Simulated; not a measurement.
# CCSDT(Q)/pcseg-0 (sfX2C, density fitting with def2-universal-jkfit, aug-cc-pVTZ-rifit for correlation) run of CH3Cl (chloromethane)

What is the vertical ionisation energy of CH3Cl (chloromethane) at CCSDT(Q)/pcseg-0 (sfX2C, density fitting with def2-universal-jkfit, aug-cc-pVTZ-rifit for correlation)? 

Program for the calculation: unnamed code.

2 further runs of the same task are left out: 1 that didn't finish, 1 set aside as unsound or not needed.

**Experimental background.**

NIST CCCBDB quotes, for the gas: vertical ionisation energy 11.29 eV.

The results are compared with them further down.

## 1. The structure to begin with

The species is CH3Cl (5 atoms), meant as a singlet with charge 0. SMILES: `CCl`. The coordinates come from a PBE0-D4/def2-TZVP relaxation.

Bond lengths: C1–Cl2 1.773 Å, C1–H3 1.087 Å, C1–H4 1.088 Å, C1–H5 1.088 Å. Angles: Cl2–C1–H3 108.7°, Cl2–C1–H4 108.7°, Cl2–C1–H5 108.6°, H3–C1–H4 110.3°, H3–C1–H5 110.3°, H4–C1–H5 110.3°.

## 2. The energy at CCSDT(Q)/pcseg-0 (sfX2C, density fitting with def2-universal-jkfit, aug-cc-pVTZ-rifit for correlation)

Input file molecule.yaml:

```yaml
crystal:
  periodic: [false, false, false]
  atoms:
    - {symbol: C, position_ang: [-0.120900, 0.010000, 0.051300]}
    - {symbol: Cl, position_ang: [1.469400, -0.290800, -0.672500]}
    - {symbol: H, position_ang: [-0.284800, -0.715400, 0.844700]}
    - {symbol: H, position_ang: [-0.880000, -0.097100, -0.720100]}
    - {symbol: H, position_ang: [-0.133800, 1.019700, 0.455100]}
basis:
  gaussian:
    orbitals: pcseg-0.json
    fitting: {mean_field: def2-universal-jkfit, correlation: aug-cc-pVTZ-rifit.json}
hamiltonian: {pseudopotentials: {relativity: scalar}}
correlation: {method: ccsdt_q, frozen_orbitals: {C: 1, Cl: 5, H: 0}, diis_vectors: 3}
output: {orbitals: {seedname: orbitals}}
```

The basis set pcseg-0 is read from a file made from the Basis Set Exchange's data (not shown).

The run is started by

```
$ dft run molecule.yaml --threads 1 --pin off --max-ram 2610MiB --events-out events.jsonl --progress --plain --runs-dir runs
```

The log of the run, cut to the lines that bear on the results:

```text
Warning: RAYON_NUM_THREADS=1 ignored (pool sized by the plan → 1); use --threads N
Functional definition: HF
  name "HF"
[...]
257 factors; integrals over basis functions are off by at most 1.9e-2 eV
391 factors; integrals over basis functions are off by at most 1.6e-1 eV
[...]
mean field -13597.41597794 eV, -499.6958205297 hartree, gradient 1.9e-6 eV, S^2 0.000000; 0 other end points of the search recorded, 0 dependent functions left out
6 core orbitals not correlated: weight in the atoms' cores, before any rotation towards them, 1.000 or more for the frozen orbitals, at most 0.000 for the correlated occupied ones
reference -13597.41597794 eV, -499.6958205297 hartree; 7, 7 occupied and 15, 15 virtual orbitals, 391 factors
second order -3.79420641 eV of doubles, -0.00000000 eV of singles
cycle   1  -4.17047403 eV  change   -3.8e-1 eV  update   5.6e-2
[...]
cycle  11  -4.45501467 eV  change   -1.6e-7 eV  update   1.1e-6
perturbative correction -0.00162023 eV, -0.0000595422 hartree
Total energy: -13601.87261283 eV, -499.8595988412 hartree
Relativity: scalar
```

It took 0.46 s on 1 thread of AMD EPYC 9B45 (Zen 5), shared host.

## 3. The doublet cation, same level

molecule.yaml, as its differences from that of step 2:

```diff
@@ -12,2 +12,4 @@
     fitting: {mean_field: def2-universal-jkfit, correlation: aug-cc-pVTZ-rifit.json}
+total_charge: 1
+magnetization: {spin_polarized: true, initial_magnetization: 1}
 hamiltonian: {pseudopotentials: {relativity: scalar}}
```

The basis set pcseg-0 is read from a file made from the Basis Set Exchange's data (not shown).

The run is started by

```
$ dft run molecule.yaml --threads 1 --pin off --max-ram 2610MiB --events-out events.jsonl --progress --plain --runs-dir runs
```

The log of the run, cut to the lines that bear on the results:

```text
Warning: RAYON_NUM_THREADS=1 ignored (pool sized by the plan → 1); use --threads N
[... 2 set-up lines as earlier in the session ...]
[...]
257 factors; integrals over basis functions are off by at most 1.9e-2 eV
391 factors; integrals over basis functions are off by at most 1.6e-1 eV
[...]
mean field -13586.76419804 eV, -499.3043748385 hartree, gradient 2.7e-10 eV, S^2 0.753327; 9 other end points of the search recorded, 0 dependent functions left out
determinant -13586.76419804 eV, -499.3043748385 hartree, with singles and doubles -13590.80423675 eV, -499.4528435226 hartree
determinant -13586.76416156 eV, -499.3043734980 hartree, with singles and doubles -13590.80418619 eV, -499.4528416644 hartree
determinant -13586.76409991 eV, -499.3043712322 hartree, with singles and doubles -13590.80410071 eV, -499.4528385233 hartree
determinant -13583.98770270 eV, -499.2023405167 hartree, with singles and doubles -13587.77582675 eV, -499.3415515078 hartree
determinant -13586.76419804 eV, -499.3043748385 hartree, with singles and doubles -13590.80468117 eV, -499.4528598547 hartree
determinant -13586.76416156 eV, -499.3043734980 hartree, with singles and doubles -13590.80463150 eV, -499.4528580293 hartree
determinant -13586.76409991 eV, -499.3043712322 hartree, with singles and doubles -13590.80454593 eV, -499.4528548847 hartree
[...]
6 core orbitals not correlated: weight in the atoms' cores, before any rotation towards them, 1.000 or more for the frozen orbitals, at most 0.000 for the correlated occupied ones
reference -13586.76419804 eV, -499.3043748385 hartree; 7, 6 occupied and 15, 16 virtual orbitals, 391 factors
second order -3.41778862 eV of doubles, -0.00000000 eV of singles
cycle   1  -3.80216979 eV  change   -3.8e-1 eV  update   6.3e-2
[...]
cycle  15  -4.13542675 eV  change    8.1e-8 eV  update   7.4e-7
perturbative correction -0.00174493 eV, -0.0000641250 hartree
Total energy: -13590.90136972 eV, -499.4564130933 hartree
Relativity: scalar
```

It took 2.5 s on 1 thread of AMD EPYC 9B45 (Zen 5), shared host.

## 4. What came out

At CCSDT(Q)/pcseg-0 (sfX2C, density fitting with def2-universal-jkfit, aug-cc-pVTZ-rifit for correlation), 6 core orbitals frozen:

| quantity | value |
| --- | --- |
| singlet CH3Cl: total energy | -499.85960 Eh |
| singlet CH3Cl: HOMO energy (Hartree–Fock orbitals) | -11.86 eV |
| singlet CH3Cl: LUMO energy (Hartree–Fock orbitals) | 5.04 eV |
| singlet CH3Cl: HOMO–LUMO gap (Hartree–Fock orbitals) | 16.90 eV |
| singlet CH3Cl: correlation energy (6 core orbitals frozen) | -163.8 mEh |
| singlet CH3Cl: T1 diagnostic | 0.007 |
| doublet cation: total energy | -499.45641 Eh |
| doublet cation: HOMO energy (Hartree–Fock orbitals) (highest over α and β) | -20.79 eV |
| doublet cation: LUMO energy (Hartree–Fock orbitals) (lowest over α and β) | -9.45 eV |
| doublet cation: correlation energy (6 core orbitals frozen) | -152.0 mEh |
| doublet cation: ⟨S²⟩ of the reference determinant | 0.753 |
| doublet cation: T1 diagnostic | 0.021 |
| vertical ionisation energy (to the doublet cation) | 10.971 eV |

What this shows: The vertical ionisation energy comes to 10.97 eV (1059 kJ/mol). The measured vertical value is 11.29 eV (NIST CCCBDB): this level is 0.32 eV (2.8 %) too low.
